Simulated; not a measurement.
According to plane-wave PAW PBE, La2O3 in the La2O3 or Ni2Al3 type structure (P-3m1) relaxes to a = 3.940 Å, c = 6.188 Å. O on 1a has 6 nearest neighbours from 2.74 Å (octahedral); O on 2d has 4 nearest neighbours from 2.37 Å (tetrahedral). Its formation energy from the elements is -3.38 eV/atom, with no fitted shifts.

The Kohn–Sham gap is 3.83 eV (indirect). The valence maximum lies on the H–A line, 26 % of the way from H and the conduction minimum at M (3 equivalent valleys). The electron mass is 0.74, 2.4, 4.5 mₑ (principal values). The hole mass is 1.3, 1.4, 5.0 mₑ (principal values).

An equation-of-state fit gives a bulk modulus of 108 GPa.

Measured, for comparison: gap (eV) 5.50 [optical gap; temperature not stated; phase assumed; as given in arXiv:1208.0503] against 3.83 (no spin–orbit coupling); a (Å) 3.934 [room temperature; 300 K; as given in Juan A. Santana, Jaron T. Krogel, Paul R. C. Kent et al., The Journal of Chemical Physics (2016), arXiv:1608.06321] against 3.940; c (Å) 6.130 [temperature not stated; as given in arXiv:1107.4261] against 6.188. The calculation is for a static lattice.

The PBE relaxation kept the symmetry of its start. The references are the lowest solids computed at this level, not always the standard phases (solids in place of the gases). Spin–orbit coupling is left out wherever it is not named.

Potentials: the later of the program's two PAW sets.
